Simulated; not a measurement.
# SiNH (singlet): wave-function methods side by side at distance Si1–H3 = 3.199 Å, 6-31G, part 2 of 2

Gaussian basis; 6-31G, core rule «outside noble gas», up to 6 orbitals frozen. Earlier steps stand in the parts before.

### Step 11. CASSCF and MRCISD+Q, 2 electrons in 2 orbitals

in.yaml reads:

```yaml
crystal:
  periodic: [false, false, false]
  atoms:
    - {symbol: Si, position_ang: [0.000000, 0.000000, -0.547355]}
    - {symbol: N, position_ang: [0.000000, 0.000000, -2.104290]}
    - {symbol: H, position_ang: [0.000000, 0.000000, 2.651645]}
basis:
  gaussian: {orbitals: 6-31G}
correlation: {method: fic_mrcisd_q, electrons: outside_noble_gas, active_space: {window: {electrons: 2, orbitals: 2}}}
```

Launch:

```bash
dft run in.yaml --threads 1 --pin off --events-out ev --progress --plain --max-ram 2393MiB
```

The log of the run, shortened:

```text
Functional definition: HF
  name "HF"
  cite "Fock, Z. Phys. 61, 126 (1930) doi:10.1007/BF01340294"
  parent pbe
[...]
305 factors; integrals over basis functions are off by at most 1.6e-4 eV
[...]
mean field -9347.93441901 eV, -343.5302536409 hartree, gradient 2.7e-6 eV, S^2 0.000000; 6 other end points of the search recorded, 0 dependent functions left out; unrestricted orbitals would lower it
reference -9347.93441901 eV, -343.5302536409 hartree; 11, 11 occupied and 13, 13 virtual orbitals, 305 factors
state -9352.01313211 eV, -343.6801435828 hartree
contracted CI cycle   1: correlation 0.00000000 eV, 0.0000000000 hartree, residual 1.57e1 eV
contracted CI cycle   2: correlation -3.96834723 eV, -0.1458340709 hartree, residual 3.64e0 eV
contracted CI cycle   3: correlation -4.34986390 eV, -0.1598545497 hartree, residual 1.62e0 eV
contracted CI cycle   4: correlation -4.42433990 eV, -0.1625914924 hartree, residual 7.06e-1 eV
contracted CI cycle   5: correlation -4.44522861 eV, -0.1633591384 hartree, residual 3.91e-1 eV
contracted CI cycle   6: correlation -4.44921598 eV, -0.1635056713 hartree, residual 1.82e-1 eV
contracted CI cycle   7: correlation -4.45025846 eV, -0.1635439820 hartree, residual 9.01e-2 eV
contracted CI cycle   8: correlation -4.45049924 eV, -0.1635528303 hartree, residual 2.64e-2 eV
contracted CI cycle   9: correlation -4.45051445 eV, -0.1635533893 hartree, residual 8.28e-3 eV
contracted CI cycle  10: correlation -4.45051583 eV, -0.1635534400 hartree, residual 2.55e-3 eV
contracted CI cycle  11: correlation -4.45051599 eV, -0.1635534458 hartree, residual 8.74e-4 eV
contracted CI cycle  12: correlation -4.45051600 eV, -0.1635534464 hartree, residual 3.82e-4 eV
state -9352.01313211 eV, -343.6801435828 hartree; corrected -9357.11842511 eV, -343.8677596403 hartree
Total energy: -9357.11842511 eV, -343.8677596403 hartree
```

Wall time 0.63 s (1 thread of Arm Neoverse V1, shared host).

From the report: 4 determinants; active occupations 1.16, 0.84.

### Step 12. CASSCF and NEVPT2, 2 electrons in 2 orbitals

Changes to in.yaml since step 11:

```diff
@@ -8,2 +8,2 @@
   gaussian: {orbitals: 6-31G}
-correlation: {method: fic_mrcisd_q, electrons: outside_noble_gas, active_space: {window: {electrons: 2, orbitals: 2}}}
+correlation: {method: sc_nevpt2, electrons: outside_noble_gas, active_space: {window: {electrons: 2, orbitals: 2}}}
```

The command is unchanged.

The log of the run, shortened:

```text
Functional definition: HF
  name "HF"
  cite "Fock, Z. Phys. 61, 126 (1930) doi:10.1007/BF01340294"
  parent pbe
[...]
305 factors; integrals over basis functions are off by at most 1.6e-4 eV
[...]
mean field -9347.93441901 eV, -343.5302536409 hartree, gradient 2.7e-6 eV, S^2 0.000000; 6 other end points of the search recorded, 0 dependent functions left out; unrestricted orbitals would lower it
reference -9347.93441901 eV, -343.5302536409 hartree; 11, 11 occupied and 13, 13 virtual orbitals, 305 factors
state -9352.01313211 eV, -343.6801435828 hartree
state -9352.01313211 eV, -343.6801435828 hartree; corrected -9356.57927244 eV, -343.8479461451 hartree
Total energy: -9356.57927244 eV, -343.8479461451 hartree
```

It took 0.51 s on 1 thread of Arm Neoverse V1, shared host.

From the report: 4 determinants; active occupations 1.16, 0.84.

### Step 13. CASSCF and MRCISD+Q, 10 electrons in 9 orbitals

Changes to in.yaml since step 12:

```diff
@@ -8,2 +8,2 @@
   gaussian: {orbitals: 6-31G}
-correlation: {method: sc_nevpt2, electrons: outside_noble_gas, active_space: {window: {electrons: 2, orbitals: 2}}}
+correlation: {method: fic_mrcisd_q, electrons: outside_noble_gas, active_space: {window: {electrons: 10, orbitals: 9}, shells: [{species: H, l: s, shell: 1}, {species: "N", l: s, shell: 2}, {species: "N", l: p, shell: 2}, {species: Si, l: s, shell: 3}, {species: Si, l: p, shell: 3}]}}
```

Same command.

The log of the run, shortened:

```text
Functional definition: HF
  name "HF"
  cite "Fock, Z. Phys. 61, 126 (1930) doi:10.1007/BF01340294"
  parent pbe
[...]
505 factors; integrals over basis functions are off by at most 7.6e-8 eV
[...]
mean field -9347.93449930 eV, -343.5302565918 hartree, gradient 2.7e-6 eV, S^2 0.000000; 6 other end points of the search recorded, 0 dependent functions left out; unrestricted orbitals would lower it
reference -9347.93449930 eV, -343.5302565918 hartree; 11, 11 occupied and 13, 13 virtual orbitals, 505 factors
state -9355.77667759 eV, -343.8184513282 hartree
contracted CI cycle   1: correlation 0.00000000 eV, 0.0000000000 hartree, residual 9.44e0 eV
contracted CI cycle   2: correlation -1.39230651 eV, -0.0511663206 hartree, residual 2.04e0 eV
contracted CI cycle   3: correlation -1.45559365 eV, -0.0534920800 hartree, residual 5.02e-1 eV
contracted CI cycle   4: correlation -1.45945450 eV, -0.0536339635 hartree, residual 1.22e-1 eV
contracted CI cycle   5: correlation -1.45968157 eV, -0.0536423083 hartree, residual 3.09e-2 eV
contracted CI cycle   6: correlation -1.45969520 eV, -0.0536428092 hartree, residual 9.13e-3 eV
contracted CI cycle   7: correlation -1.45969643 eV, -0.0536428543 hartree, residual 2.33e-3 eV
contracted CI cycle   8: correlation -1.45969652 eV, -0.0536428575 hartree, residual 6.37e-4 eV
state -9355.77667759 eV, -343.8184513282 hartree; corrected -9357.27862461 eV, -343.8736468631 hartree
Total energy: -9357.27862461 eV, -343.8736468631 hartree
Checks for a lower state left out: starts, orbital_swaps
```

Wall time 4.8 s (1 thread of Arm Neoverse V1, shared host); peak memory 0.32 GiB.

From the report: 4,076 determinants; active occupations 1.99, 1.94, 1.91, 1.91, 1.27, 0.76, 0.10, 0.10, 0.03.

### Step 14. CASSCF and NEVPT2, 10 electrons in 9 orbitals

in.yaml reads:

```yaml
crystal:
  periodic: [false, false, false]
  atoms:
    - {symbol: Si, position_ang: [0.000000, 0.000000, -0.547355]}
    - {symbol: N, position_ang: [0.000000, 0.000000, -2.104290]}
    - {symbol: H, position_ang: [0.000000, 0.000000, 2.651645]}
basis:
  gaussian: {orbitals: 6-31G}
correlation: {method: sc_nevpt2, electrons: outside_noble_gas, active_space: {window: {electrons: 10, orbitals: 9}, shells: [{species: H, l: s, shell: 1}, {species: "N", l: s, shell: 2}, {species: "N", l: p, shell: 2}, {species: Si, l: s, shell: 3}, {species: Si, l: p, shell: 3}]}}
```

Same command.

The log of the run, shortened:

```text
Functional definition: HF
  name "HF"
  cite "Fock, Z. Phys. 61, 126 (1930) doi:10.1007/BF01340294"
  parent pbe
[...]
505 factors; integrals over basis functions are off by at most 7.6e-8 eV
[...]
mean field -9347.93449930 eV, -343.5302565918 hartree, gradient 2.7e-6 eV, S^2 0.000000; 6 other end points of the search recorded, 0 dependent functions left out; unrestricted orbitals would lower it
reference -9347.93449930 eV, -343.5302565918 hartree; 11, 11 occupied and 13, 13 virtual orbitals, 505 factors
state -9355.77667759 eV, -343.8184513282 hartree
state -9355.77667759 eV, -343.8184513282 hartree; corrected -9356.92020335 eV, -343.8604751249 hartree
Total energy: -9356.92020335 eV, -343.8604751249 hartree
Checks for a lower state left out: starts, orbital_swaps
```

Run time: 3.4 s. Hardware: 1 thread of Arm Neoverse V1, shared host.

From the report: 4,076 determinants; active occupations 1.99, 1.94, 1.91, 1.91, 1.27, 0.76, 0.10, 0.10, 0.03.

### Step 15. Full CI

in.yaml reads:

```yaml
crystal:
  periodic: [false, false, false]
  atoms:
    - {symbol: Si, position_ang: [0.000000, 0.000000, -0.547355]}
    - {symbol: N, position_ang: [0.000000, 0.000000, -2.104290]}
    - {symbol: H, position_ang: [0.000000, 0.000000, 2.651645]}
basis:
  gaussian: {orbitals: 6-31G}
correlation: {method: fci, electrons: outside_noble_gas}
```

Same command.

The log of the run, shortened:

```text
Functional definition: HF
  name "HF"
  cite "Fock, Z. Phys. 61, 126 (1930) doi:10.1007/BF01340294"
  parent pbe
[...]
505 factors; integrals over basis functions are off by at most 7.6e-8 eV
[...]
mean field -9347.93449930 eV, -343.5302565918 hartree, gradient 2.7e-6 eV, S^2 0.000000; 6 other end points of the search recorded, 0 dependent functions left out; unrestricted orbitals would lower it
[...]
determinant -9347.93449930 eV, -343.5302565918 hartree, with singles and doubles -9356.34150137 eV, -343.8392082194 hartree
determinant -9345.02100741 eV, -343.4231877396 hartree, with singles and doubles -9354.45404367 eV, -343.7698454283 hartree
unrestricted determinant -9352.47782712 eV, -343.6972208093 hartree, S^2 1.5317
6 core orbitals not correlated: weight in the atoms' cores, before any rotation towards them, 1.000 or more for the frozen orbitals, at most 0.000 for the correlated occupied ones
reference -9347.93449930 eV, -343.5302565918 hartree; 5, 5 occupied and 13, 13 virtual orbitals, 505 factors
state -9357.30748561 eV, -343.8747074852 hartree
Total energy: -9357.30748561 eV, -343.8747074852 hartree
```

Run time: 2.6 min. Hardware: 1 thread of Arm Neoverse V1, shared host; peak memory 1.2 GiB.

From the report: 18,367,552 determinants, symmetry A1.

### Step 16. Natural occupations

Natural occupations of the FCI state about the gap (report; correlated orbitals 1 to 10): 1.981, 1.911, 1.890, 1.890, 1.279, 0.754, 0.112, 0.112, 0.029, 0.012. The count of effectively unpaired electrons, Σ n²(2 − n)², is 1.94; a single determinant of this spin has 0.

### Step 17. The ladder

The yardstick is full CI for this spin, exact in this basis with these frozen cores. Rows without a time come out of other runs: HF, MP2 and CCSD of CCSD(T), CCSDT of CCSDT(Q), CASSCF and MRCISD of the multireference runs.

Differences are taken before rounding.

| method | energy from the lowest RHF (meV) | from FCI (meV) | time |
| --- | --- | --- | --- |
| RHF | 0.0 | +9373.1 |  |
| UHF | -4543.3 | +4829.8 |  |
| RMP2 | -8414.4 | +958.7 |  |
| UMP2 | -7987.9 | +1385.1 |  |
| CISD | -7041.0 | +2332.0 | 0.65 s |
| RCCSD | -8420.9 | +952.2 |  |
| UCCSD | -8974.2 | +398.8 |  |
| RCCSD(T) | -9657.2 | -284.1 | 1.2 s |
| UCCSD(T) | -9160.0 | +213.0 | 2.9 s |
| BCCD(T) | -9682.0 | -309.0 | 1.4 s |
| RCCSDT | -9257.4 | +115.6 |  |
| UCCSDT | -9266.4 | +106.7 |  |
| CISDTQ | -9057.7 | +315.4 | 3.6 s |
| RCCSDT(Q) | -9433.4 | -60.3 | 2.7 s |
| UCCSDT(Q) | -9334.2 | +38.9 | 7.5 s |
| RCCSDTQ | -9345.2 | +27.8 | 18 s |
| CASSCF pair | -4078.7 | +5294.4 |  |
| NEVPT2 pair | -8644.9 | +728.2 | 0.51 s |
| MRCISD pair | -8529.2 | +843.8 |  |
| MRCISD+Q pair | -9184.0 | +189.1 | 0.63 s |
| CASSCF valence | -7842.3 | +1530.8 |  |
| NEVPT2 valence | -8985.8 | +387.3 | 3.4 s |
| MRCISD valence | -9302.0 | +71.1 |  |
| MRCISD+Q valence | -9344.2 | +28.9 | 4.8 s |
| FCI | -9373.1 | 0 | 2.6 min |

Among the levels timed on like hardware and quicker than the yardstick, those that no quicker one beats, quickest first: NEVPT2 pair (0.51 s, +728.2 meV); MRCISD+Q pair (0.63 s, +189.1 meV); RCCSDT(Q) (2.7 s, -60.3 meV); MRCISD+Q valence (4.8 s, +28.9 meV); RCCSDTQ (18 s, +27.8 meV).


### Step 18. Results

The summary covers parts 1 to 2.

```
                         quantity                                 value
         FCI below the RHF energy                            -9.3731 eV
                    RMP2 from FCI                            +958.7 meV
                    UMP2 from FCI                           +1385.1 meV
                   RCCSD from FCI                            +952.2 meV
                RCCSD(T) from FCI                            -284.1 meV
                UCCSD(T) from FCI                            +213.0 meV
               RCCSDT(Q) from FCI                             -60.3 meV
               UCCSDT(Q) from FCI                             +38.9 meV
             NEVPT2 pair from FCI                            +728.2 meV
           MRCISD+Q pair from FCI                            +189.1 meV
          NEVPT2 valence from FCI                            +387.3 meV
levels within 1 kcal/mol (43 meV)  UCCSDT(Q), RCCSDTQ, MRCISD+Q valence
                    T1 diagnostic                                 0.061
   effectively unpaired electrons                                  1.94
```

**Reading.** RCCSD(T) lands -284.1 meV from the yardstick (3.0 % of the correlation energy). CCSD(T) misses by -284.1 meV on the restricted determinant and by +213.0 meV on the unrestricted one; the two need not hold the same state or core. RCCSD(T), BCCD(T), RCCSDT(Q) fall below full CI, which methods that aren't variational can do. The occupations show strong static correlation (1.9 unpaired electrons where one determinant has 0). Of the multireference levels listed MRCISD+Q valence comes nearest in total energy (+28.9 meV), which doesn't show that its space is the better one. These misses are within one basis, not against nature.

For cost: RCCSDTQ gets within 27.8 meV in 18 s, where FCI took 2.6 min; the quickest level in the cost chart, NEVPT2 pair, takes 0.51 s and misses by 728.2 meV.
